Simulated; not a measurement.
**AlSi (doublet): PBE, BLYP, r2SCAN, B97M-V, PBE0, B3LYP, wB97M-V over vertical spin and charge gaps, def2-QZVPP**

How well do these functionals follow the top wave-function level for AlSi (doublet) over vertical spin and charge gaps?

Computed with an electronic-structure code, Gaussian basis. Level: def2-QZVPP, all electrons in the functionals.

To be run: PBE, BLYP, r2SCAN, B97M-V, PBE0, B3LYP, wB97M-V, at charge 0, doublet; charge 0, quartet; charge 1, singlet; charge 1, triplet.

2 further runs of the same task are left out: 2 set aside as unsound or not needed.

## 1. The geometry

The geometry is a PBE0/def2-TZVP stationary point (not a proven minimum).

2 atoms, charge 0, spin multiplicity 2.

Atoms are counted from 1 here; the program's logs count them from 0.

Bond lengths: Si1–Al2 2.398 Å.

No dispersion term is added; B97M-V, wB97M-V hold VV10 nonlocal correlation. B3LYP takes the VWN-RPA correlation.

The geometry shown and the zero of energy belong to the point charge 0, doublet. The yardstick, UCCSD(T), and other wave-function levels (R restricted, U unrestricted, valence and pair active spaces) come from earlier runs.

## 2. PBE, charge 0, doublet

Input file in.yaml:

```yaml
crystal:
  periodic: [false, false, false]
  atoms:
    - {symbol: Si, position_ang: [0.000000, 0.000000, 0.000000]}
    - {symbol: Al, position_ang: [0.000000, 0.000000, 2.397686]}
basis:
  gaussian: {orbitals: "def2-QZVPP.json"}
magnetization: {spin_polarized: true, initial_magnetization: 1}
hamiltonian: {xc: {name: PBE}}
output: {orbitals: {seedname: orbitals}}
```

Launch:

```console
$ dft run in.yaml --threads 1 --pin off --events-out ev --progress --plain --max-ram 2393MiB
```

What it wrote, shortened:

```text
Functional definition: PBE
  name "PBE"
  cite "Perdew, Burke & Ernzerhof, Phys. Rev. Lett. 77, 3865 (1996) doi:10.1103/PhysRevLett.77.3865"
  parent pbe
[...]
699 factors; their error is unknown
[...]
mean field -14464.48399018 eV, -531.5599822598 hartree, gradient 2.1e-6 eV, S^2 1.773049; 14 other end points of the search recorded, 0 dependent functions left out
reference -14464.48402473 eV, -531.5599835293 hartree; 14, 13 occupied and 126, 127 virtual orbitals, 699 factors
Total energy: -14464.48402473 eV, -531.5599835293 hartree
```

It took 28 s on 1 thread of Arm Neoverse V2, shared host; peak memory 0.28 GiB.

From the report: ⟨S²⟩ of the determinant 1.773 (pure doublet: 0.75). The determinant is far from a pure spin state, so its energy mixes those of several spin states (harmless only where they are near-degenerate, as at dissociation).

## 3. PBE, charge 0, quartet

in.yaml: that of step 2 with these lines changed.

```diff
@@ -7,3 +7,3 @@
   gaussian: {orbitals: "def2-QZVPP.json"}
-magnetization: {spin_polarized: true, initial_magnetization: 1}
+magnetization: {spin_polarized: true, initial_magnetization: 3}
 hamiltonian: {xc: {name: PBE}}
```

Same command.

What it wrote, shortened:

```text
Functional definition: PBE
  name "PBE"
  cite "Perdew, Burke & Ernzerhof, Phys. Rev. Lett. 77, 3865 (1996) doi:10.1103/PhysRevLett.77.3865"
  parent pbe
[...]
699 factors; their error is unknown
[...]
mean field -14464.75781585 eV, -531.5700451676 hartree, gradient 3.9e-5 eV, S^2 3.751782; 0 other end points of the search recorded, 0 dependent functions left out
reference -14464.75785295 eV, -531.5700465310 hartree; 15, 12 occupied and 125, 128 virtual orbitals, 699 factors
Total energy: -14464.75785295 eV, -531.5700465310 hartree
```

Wall time 2.8 s (1 thread of Arm Neoverse V2, shared host).

From the report: ⟨S²⟩ of the determinant 3.752 (pure quartet: 3.75).

From charge 0, doublet: -26.4 kJ/mol.

## 4. PBE, charge 1, singlet

in.yaml: that of step 3 with these lines changed.

```diff
@@ -7,3 +7,4 @@
   gaussian: {orbitals: "def2-QZVPP.json"}
-magnetization: {spin_polarized: true, initial_magnetization: 3}
+total_charge: 1
+magnetization: {spin_polarized: true, initial_magnetization: 0}
 hamiltonian: {xc: {name: PBE}}
```

The command is unchanged.

What it wrote, shortened:

```text
Functional definition: PBE
  name "PBE"
  cite "Perdew, Burke & Ernzerhof, Phys. Rev. Lett. 77, 3865 (1996) doi:10.1103/PhysRevLett.77.3865"
  parent pbe
[...]
699 factors; their error is unknown
[...]
mean field -14456.87923975 eV, -531.2805128362 hartree, gradient 8.2e-6 eV, S^2 1.010748; 15 other end points of the search recorded, 0 dependent functions left out
reference -14456.87927977 eV, -531.2805143069 hartree; 13, 13 occupied and 127, 127 virtual orbitals, 699 factors
Total energy: -14456.87927977 eV, -531.2805143069 hartree
```

Run time: 32 s. Hardware: 1 thread of Arm Neoverse V2, shared host; peak memory 0.28 GiB.

From the report: ⟨S²⟩ of the determinant 1.011 (pure singlet: 0.00). The determinant is far from a pure spin state, so its energy mixes those of several spin states (harmless only where they are near-degenerate, as at dissociation).

From charge 0, doublet: +733.7 kJ/mol.

## 5. PBE, charge 1, triplet

in.yaml: that of step 4 with these lines changed.

```diff
@@ -8,3 +8,3 @@
 total_charge: 1
-magnetization: {spin_polarized: true, initial_magnetization: 0}
+magnetization: {spin_polarized: true, initial_magnetization: 2}
 hamiltonian: {xc: {name: PBE}}
```

Launched as before.

What it wrote, shortened:

```text
Functional definition: PBE
  name "PBE"
  cite "Perdew, Burke & Ernzerhof, Phys. Rev. Lett. 77, 3865 (1996) doi:10.1103/PhysRevLett.77.3865"
  parent pbe
[...]
699 factors; their error is unknown
[...]
mean field -14457.09382847 eV, -531.2883988262 hartree, gradient 9.0e-6 eV, S^2 2.016164; 6 other end points of the search recorded, 0 dependent functions left out
reference -14457.09387076 eV, -531.2884003803 hartree; 14, 12 occupied and 126, 128 virtual orbitals, 699 factors
Total energy: -14457.09387076 eV, -531.2884003803 hartree
```

Wall time 11 s (1 thread of Arm Neoverse V2, shared host); peak memory 0.26 GiB.

From the report: ⟨S²⟩ of the determinant 2.016 (pure triplet: 2.00).

From charge 0, doublet: +713.0 kJ/mol.

## 6. BLYP, charge 0, doublet

Input file in.yaml:

```yaml
crystal:
  periodic: [false, false, false]
  atoms:
    - {symbol: Si, position_ang: [0.000000, 0.000000, 0.000000]}
    - {symbol: Al, position_ang: [0.000000, 0.000000, 2.397686]}
basis:
  gaussian: {orbitals: "def2-QZVPP.json"}
magnetization: {spin_polarized: true, initial_magnetization: 1}
hamiltonian: {xc: {name: BLYP}}
```

The command is unchanged.

What it wrote, shortened:

```text
Functional definition: BLYP
  name "BLYP"
  cite "Becke, Phys. Rev. A 38, 3098 (1988) doi:10.1103/PhysRevA.38.3098"
  cite "Lee, Yang & Parr, Phys. Rev. B 37, 785 (1988) doi:10.1103/PhysRevB.37.785"
[...]
699 factors; their error is unknown
[...]
mean field -14472.43687032 eV, -531.8522452144 hartree, gradient 4.0e-6 eV, S^2 1.765849; 14 other end points of the search recorded, 0 dependent functions left out
reference -14472.43710500 eV, -531.8522538386 hartree; 14, 13 occupied and 126, 127 virtual orbitals, 699 factors
Total energy: -14472.43710500 eV, -531.8522538386 hartree
```

Wall time 36 s (1 thread of Arm Neoverse V2, shared host); peak memory 0.28 GiB.

From the report: ⟨S²⟩ of the determinant 1.766 (pure doublet: 0.75). The determinant is far from a pure spin state, so its energy mixes those of several spin states (harmless only where they are near-degenerate, as at dissociation).

## 7. BLYP, charge 0, quartet

in.yaml: that of step 6 with these lines changed.

```diff
@@ -7,3 +7,3 @@
   gaussian: {orbitals: "def2-QZVPP.json"}
-magnetization: {spin_polarized: true, initial_magnetization: 1}
+magnetization: {spin_polarized: true, initial_magnetization: 3}
 hamiltonian: {xc: {name: BLYP}}
```

Same command.

What it wrote, shortened:

```text
Functional definition: BLYP
  name "BLYP"
  cite "Becke, Phys. Rev. A 38, 3098 (1988) doi:10.1103/PhysRevA.38.3098"
  cite "Lee, Yang & Parr, Phys. Rev. B 37, 785 (1988) doi:10.1103/PhysRevB.37.785"
[...]
699 factors; their error is unknown
[...]
mean field -14472.66217192 eV, -531.8605248952 hartree, gradient 5.5e-5 eV, S^2 3.751577; 0 other end points of the search recorded, 0 dependent functions left out
reference -14472.66240978 eV, -531.8605336364 hartree; 15, 12 occupied and 125, 128 virtual orbitals, 699 factors
Total energy: -14472.66240978 eV, -531.8605336364 hartree
```

Wall time 2.8 s (1 thread of Arm Neoverse V2, shared host).

From the report: ⟨S²⟩ of the determinant 3.752 (pure quartet: 3.75).

From charge 0, doublet: -21.7 kJ/mol.

## 8. BLYP, charge 1, singlet

in.yaml: that of step 7 with these lines changed.

```diff
@@ -7,3 +7,4 @@
   gaussian: {orbitals: "def2-QZVPP.json"}
-magnetization: {spin_polarized: true, initial_magnetization: 3}
+total_charge: 1
+magnetization: {spin_polarized: true, initial_magnetization: 0}
 hamiltonian: {xc: {name: BLYP}}
```

Same command.

What it wrote, shortened:

```text
Functional definition: BLYP
  name "BLYP"
  cite "Becke, Phys. Rev. A 38, 3098 (1988) doi:10.1103/PhysRevA.38.3098"
  cite "Lee, Yang & Parr, Phys. Rev. B 37, 785 (1988) doi:10.1103/PhysRevB.37.785"
[...]
699 factors; their error is unknown
[...]
mean field -14465.08824895 eV, -531.5821883599 hartree, gradient 2.9e-6 eV, S^2 1.010529; 17 other end points of the search recorded, 0 dependent functions left out
reference -14465.08850947 eV, -531.5821979338 hartree; 13, 13 occupied and 127, 127 virtual orbitals, 699 factors
Total energy: -14465.08850947 eV, -531.5821979338 hartree
```

It took 51 s on 1 thread of Arm Neoverse V2, shared host; peak memory 0.28 GiB.

From the report: ⟨S²⟩ of the determinant 1.011 (pure singlet: 0.00). The determinant is far from a pure spin state, so its energy mixes those of several spin states (harmless only where they are near-degenerate, as at dissociation).

From charge 0, doublet: +709.0 kJ/mol.

## 9. BLYP, charge 1, triplet

in.yaml: that of step 8 with these lines changed.

```diff
@@ -8,3 +8,3 @@
 total_charge: 1
-magnetization: {spin_polarized: true, initial_magnetization: 0}
+magnetization: {spin_polarized: true, initial_magnetization: 2}
 hamiltonian: {xc: {name: BLYP}}
```

Same command.

What it wrote, shortened:

```text
Functional definition: BLYP
  name "BLYP"
  cite "Becke, Phys. Rev. A 38, 3098 (1988) doi:10.1103/PhysRevA.38.3098"
  cite "Lee, Yang & Parr, Phys. Rev. B 37, 785 (1988) doi:10.1103/PhysRevB.37.785"
[...]
699 factors; their error is unknown
[...]
mean field -14465.23503002 eV, -531.5875824647 hartree, gradient 8.0e-6 eV, S^2 2.007483; 9 other end points of the search recorded, 0 dependent functions left out
reference -14465.23529256 eV, -531.5875921130 hartree; 14, 12 occupied and 126, 128 virtual orbitals, 699 factors
Total energy: -14465.23529256 eV, -531.5875921130 hartree
```

Wall time 23 s (1 thread of Arm Neoverse V2, shared host); peak memory 0.25 GiB.

From the report: ⟨S²⟩ of the determinant 2.007 (pure triplet: 2.00).

From charge 0, doublet: +694.9 kJ/mol.

## 10. r2SCAN, charge 0, doublet

Input file in.yaml:

```yaml
crystal:
  periodic: [false, false, false]
  atoms:
    - {symbol: Si, position_ang: [0.000000, 0.000000, 0.000000]}
    - {symbol: Al, position_ang: [0.000000, 0.000000, 2.397686]}
basis:
  gaussian: {orbitals: "def2-QZVPP.json"}
magnetization: {spin_polarized: true, initial_magnetization: 1}
hamiltonian: {xc: {name: r2SCAN}}
```

Same command.

What it wrote, shortened:

```text
Functional definition: r2SCAN
  name "r2SCAN"
  cite "Furness, Kaplan, Ning, Perdew & Sun, J. Phys. Chem. Lett. 11, 8208 (2020) doi:10.1021/acs.jpclett.0c02405"
  cite "Furness, Kaplan, Ning, Perdew & Sun, J. Phys. Chem. Lett. 11, 9248 (2020) doi:10.1021/acs.jpclett.0c03077"
  parent r2scan
[...]
699 factors; their error is unknown
[...]
mean field -14470.55563474 eV, -531.7831110818 hartree, gradient 8.8e-6 eV, S^2 1.802363; 10 other end points of the search recorded, 0 dependent functions left out
reference -14470.55565468 eV, -531.7831118145 hartree; 14, 13 occupied and 126, 127 virtual orbitals, 699 factors
Total energy: -14470.55565468 eV, -531.7831118145 hartree
```

Run time: 73 s. Hardware: 1 thread of Arm Neoverse V2, shared host; peak memory 0.34 GiB.

From the report: ⟨S²⟩ of the determinant 1.802 (pure doublet: 0.75). The determinant is far from a pure spin state, so its energy mixes those of several spin states (harmless only where they are near-degenerate, as at dissociation).

## 11. r2SCAN, charge 0, quartet

in.yaml: that of step 10 with these lines changed.

```diff
@@ -7,3 +7,3 @@
   gaussian: {orbitals: "def2-QZVPP.json"}
-magnetization: {spin_polarized: true, initial_magnetization: 1}
+magnetization: {spin_polarized: true, initial_magnetization: 3}
 hamiltonian: {xc: {name: r2SCAN}}
```

Same command.

What it wrote, shortened:

```text
Functional definition: r2SCAN
  name "r2SCAN"
  cite "Furness, Kaplan, Ning, Perdew & Sun, J. Phys. Chem. Lett. 11, 8208 (2020) doi:10.1021/acs.jpclett.0c02405"
  cite "Furness, Kaplan, Ning, Perdew & Sun, J. Phys. Chem. Lett. 11, 9248 (2020) doi:10.1021/acs.jpclett.0c03077"
  parent r2scan
[...]
699 factors; their error is unknown
[...]
mean field -14470.73840010 eV, -531.7898275849 hartree, gradient 5.3e-5 eV, S^2 3.754262; 0 other end points of the search recorded, 0 dependent functions left out
reference -14470.73841938 eV, -531.7898282935 hartree; 15, 12 occupied and 125, 128 virtual orbitals, 699 factors
Total energy: -14470.73841938 eV, -531.7898282935 hartree
```

It took 8 s on 1 thread of Arm Neoverse V2, shared host.

From the report: ⟨S²⟩ of the determinant 3.754 (pure quartet: 3.75).

From charge 0, doublet: -17.6 kJ/mol.

## 12. r2SCAN, charge 1, singlet

in.yaml: that of step 11 with these lines changed.

```diff
@@ -7,3 +7,4 @@
   gaussian: {orbitals: "def2-QZVPP.json"}
-magnetization: {spin_polarized: true, initial_magnetization: 3}
+total_charge: 1
+magnetization: {spin_polarized: true, initial_magnetization: 0}
 hamiltonian: {xc: {name: r2SCAN}}
```

The command is unchanged.

What it wrote, shortened:

```text
Functional definition: r2SCAN
  name "r2SCAN"
  cite "Furness, Kaplan, Ning, Perdew & Sun, J. Phys. Chem. Lett. 11, 8208 (2020) doi:10.1021/acs.jpclett.0c02405"
  cite "Furness, Kaplan, Ning, Perdew & Sun, J. Phys. Chem. Lett. 11, 9248 (2020) doi:10.1021/acs.jpclett.0c03077"
  parent r2scan
[...]
699 factors; their error is unknown
[...]
mean field -14462.81776874 eV, -531.4987497512 hartree, gradient 1.7e-6 eV, S^2 1.023367; 14 other end points of the search recorded, 0 dependent functions left out
reference -14462.81778581 eV, -531.4987503786 hartree; 13, 13 occupied and 127, 127 virtual orbitals, 699 factors
Total energy: -14462.81778581 eV, -531.4987503786 hartree
```

Run time: 81 s. Hardware: 1 thread of Arm Neoverse V2, shared host; peak memory 0.34 GiB.

From the report: ⟨S²⟩ of the determinant 1.023 (pure singlet: 0.00). The determinant is far from a pure spin state, so its energy mixes those of several spin states (harmless only where they are near-degenerate, as at dissociation).

From charge 0, doublet: +746.6 kJ/mol.

## 13. r2SCAN, charge 1, triplet

in.yaml: that of step 12 with these lines changed.

```diff
@@ -8,3 +8,3 @@
 total_charge: 1
-magnetization: {spin_polarized: true, initial_magnetization: 0}
+magnetization: {spin_polarized: true, initial_magnetization: 2}
 hamiltonian: {xc: {name: r2SCAN}}
```

Launched as before.

What it wrote, shortened:

```text
Functional definition: r2SCAN
  name "r2SCAN"
  cite "Furness, Kaplan, Ning, Perdew & Sun, J. Phys. Chem. Lett. 11, 8208 (2020) doi:10.1021/acs.jpclett.0c02405"
  cite "Furness, Kaplan, Ning, Perdew & Sun, J. Phys. Chem. Lett. 11, 9248 (2020) doi:10.1021/acs.jpclett.0c03077"
  parent r2scan
[...]
699 factors; their error is unknown
[...]
mean field -14462.97592265 eV, -531.5045618002 hartree, gradient 1.1e-5 eV, S^2 2.040185; 6 other end points of the search recorded, 0 dependent functions left out
reference -14462.97594002 eV, -531.5045624384 hartree; 14, 12 occupied and 126, 128 virtual orbitals, 699 factors
Total energy: -14462.97594002 eV, -531.5045624384 hartree
```

Run time: 34 s. Hardware: 1 thread of Arm Neoverse V2, shared host; peak memory 0.3 GiB.

From the report: ⟨S²⟩ of the determinant 2.040 (pure triplet: 2.00).

From charge 0, doublet: +731.3 kJ/mol.

## 14. B97M-V, charge 0, doublet

Input file in.yaml:

```yaml
crystal:
  periodic: [false, false, false]
  atoms:
    - {symbol: Si, position_ang: [0.000000, 0.000000, 0.000000]}
    - {symbol: Al, position_ang: [0.000000, 0.000000, 2.397686]}
basis:
  gaussian: {orbitals: "def2-QZVPP.json"}
magnetization: {spin_polarized: true, initial_magnetization: 1}
hamiltonian: {xc: {name: B97M-V}}
```

The command is unchanged.

What it wrote, shortened:

```text
Functional definition: B97M-V
  name "B97M-V"
  cite "Mardirossian & Head-Gordon, J. Chem. Phys. 142, 074111 (2015) doi:10.1063/1.4907719"
  cite "Becke, J. Chem. Phys. 107, 8554 (1997) doi:10.1063/1.475007"
  cite "Vydrov & Van Voorhis, J. Chem. Phys. 133, 244103 (2010) doi:10.1063/1.3521275"
  # Of w^i u^j: cxij and so on, Table III.
[...]
  gx(w, u) = cx00 + cx01*u + cx02*u^2 + (cx10 + cx11*u)*w
[...]
  gos(w, u) = cos00 + cos01*u + cos03*u^3 + cos10*w + cos32*w^3*u^2
[...]
      + integral(e_c_pw_mod_opposite_spin*gos(b97_w_opposite, b97_u_opposite)) + vv10(b, c)
699 factors; their error is unknown
[...]
mean field -14468.20881322 eV, -531.6968669815 hartree, gradient 1.7e-6 eV, S^2 1.770000; 13 other end points of the search recorded, 0 dependent functions left out
reference -14468.20886370 eV, -531.6968688366 hartree; 14, 13 occupied and 126, 127 virtual orbitals, 699 factors
Total energy: -14468.20886370 eV, -531.6968688366 hartree
```

Run time: 89 s. Hardware: 1 thread of Arm Neoverse V2, shared host; peak memory 0.4 GiB.

From the report: ⟨S²⟩ of the determinant 1.770 (pure doublet: 0.75). The determinant is far from a pure spin state, so its energy mixes those of several spin states (harmless only where they are near-degenerate, as at dissociation).

## 15. B97M-V, charge 0, quartet

in.yaml: that of step 14 with these lines changed.

```diff
@@ -7,3 +7,3 @@
   gaussian: {orbitals: "def2-QZVPP.json"}
-magnetization: {spin_polarized: true, initial_magnetization: 1}
+magnetization: {spin_polarized: true, initial_magnetization: 3}
 hamiltonian: {xc: {name: B97M-V}}
```

Same command.

What it wrote, shortened:

```text
Functional definition: B97M-V
  name "B97M-V"
  cite "Mardirossian & Head-Gordon, J. Chem. Phys. 142, 074111 (2015) doi:10.1063/1.4907719"
  cite "Becke, J. Chem. Phys. 107, 8554 (1997) doi:10.1063/1.475007"
  cite "Vydrov & Van Voorhis, J. Chem. Phys. 133, 244103 (2010) doi:10.1063/1.3521275"
  # Of w^i u^j: cxij and so on, Table III.
[...]
  gx(w, u) = cx00 + cx01*u + cx02*u^2 + (cx10 + cx11*u)*w
[...]
  gos(w, u) = cos00 + cos01*u + cos03*u^3 + cos10*w + cos32*w^3*u^2
[...]
      + integral(e_c_pw_mod_opposite_spin*gos(b97_w_opposite, b97_u_opposite)) + vv10(b, c)
699 factors; their error is unknown
[...]
mean field -14468.50696818 eV, -531.7078239745 hartree, gradient 5.8e-5 eV, S^2 3.754169; 0 other end points of the search recorded, 0 dependent functions left out
reference -14468.50702147 eV, -531.7078259328 hartree; 15, 12 occupied and 125, 128 virtual orbitals, 699 factors
Total energy: -14468.50702147 eV, -531.7078259328 hartree
```

It took 10 s on 1 thread of Arm Neoverse V2, shared host.

From the report: ⟨S²⟩ of the determinant 3.754 (pure quartet: 3.75).

From charge 0, doublet: -28.8 kJ/mol.

## 16. B97M-V, charge 1, singlet

in.yaml: that of step 15 with these lines changed.

```diff
@@ -7,3 +7,4 @@
   gaussian: {orbitals: "def2-QZVPP.json"}
-magnetization: {spin_polarized: true, initial_magnetization: 3}
+total_charge: 1
+magnetization: {spin_polarized: true, initial_magnetization: 0}
 hamiltonian: {xc: {name: B97M-V}}
```

Launched as before.

What it wrote, shortened:

```text
Functional definition: B97M-V
  name "B97M-V"
  cite "Mardirossian & Head-Gordon, J. Chem. Phys. 142, 074111 (2015) doi:10.1063/1.4907719"
  cite "Becke, J. Chem. Phys. 107, 8554 (1997) doi:10.1063/1.475007"
  cite "Vydrov & Van Voorhis, J. Chem. Phys. 133, 244103 (2010) doi:10.1063/1.3521275"
  # Of w^i u^j: cxij and so on, Table III.
[...]
  gx(w, u) = cx00 + cx01*u + cx02*u^2 + (cx10 + cx11*u)*w
[...]
  gos(w, u) = cos00 + cos01*u + cos03*u^3 + cos10*w + cos32*w^3*u^2
[...]
      + integral(e_c_pw_mod_opposite_spin*gos(b97_w_opposite, b97_u_opposite)) + vv10(b, c)
699 factors; their error is unknown
[...]
mean field -14460.58160804 eV, -531.4165723612 hartree, gradient 2.3e-6 eV, S^2 1.035441; 16 other end points of the search recorded, 0 dependent functions left out
reference -14460.58166635 eV, -531.4165745042 hartree; 13, 13 occupied and 127, 127 virtual orbitals, 699 factors
Total energy: -14460.58166635 eV, -531.4165745042 hartree
```

It took 2.1 min on 1 thread of Arm Neoverse V2, shared host; peak memory 0.4 GiB.

From the report: ⟨S²⟩ of the determinant 1.035 (pure singlet: 0.00). The determinant is far from a pure spin state, so its energy mixes those of several spin states (harmless only where they are near-degenerate, as at dissociation).

From charge 0, doublet: +735.9 kJ/mol.

## 17. B97M-V, charge 1, triplet

in.yaml: that of step 16 with these lines changed.

```diff
@@ -8,3 +8,3 @@
 total_charge: 1
-magnetization: {spin_polarized: true, initial_magnetization: 0}
+magnetization: {spin_polarized: true, initial_magnetization: 2}
 hamiltonian: {xc: {name: B97M-V}}
```

The command is unchanged.

What it wrote, shortened:

```text
Functional definition: B97M-V
  name "B97M-V"
  cite "Mardirossian & Head-Gordon, J. Chem. Phys. 142, 074111 (2015) doi:10.1063/1.4907719"
  cite "Becke, J. Chem. Phys. 107, 8554 (1997) doi:10.1063/1.475007"
  cite "Vydrov & Van Voorhis, J. Chem. Phys. 133, 244103 (2010) doi:10.1063/1.3521275"
  # Of w^i u^j: cxij and so on, Table III.
[...]
  gx(w, u) = cx00 + cx01*u + cx02*u^2 + (cx10 + cx11*u)*w
[...]
  gos(w, u) = cos00 + cos01*u + cos03*u^3 + cos10*w + cos32*w^3*u^2
[...]
      + integral(e_c_pw_mod_opposite_spin*gos(b97_w_opposite, b97_u_opposite)) + vv10(b, c)
699 factors; their error is unknown
[...]
mean field -14460.82871593 eV, -531.4256534087 hartree, gradient 1.9e-6 eV, S^2 2.027291; 6 other end points of the search recorded, 0 dependent functions left out
reference -14460.82877658 eV, -531.4256556376 hartree; 14, 12 occupied and 126, 128 virtual orbitals, 699 factors
Total energy: -14460.82877658 eV, -531.4256556376 hartree
```

It took 32 s on 1 thread of Arm Neoverse V2, shared host; peak memory 0.33 GiB.

From the report: ⟨S²⟩ of the determinant 2.027 (pure triplet: 2.00).

From charge 0, doublet: +712.1 kJ/mol.

[end of part 1 of 2]
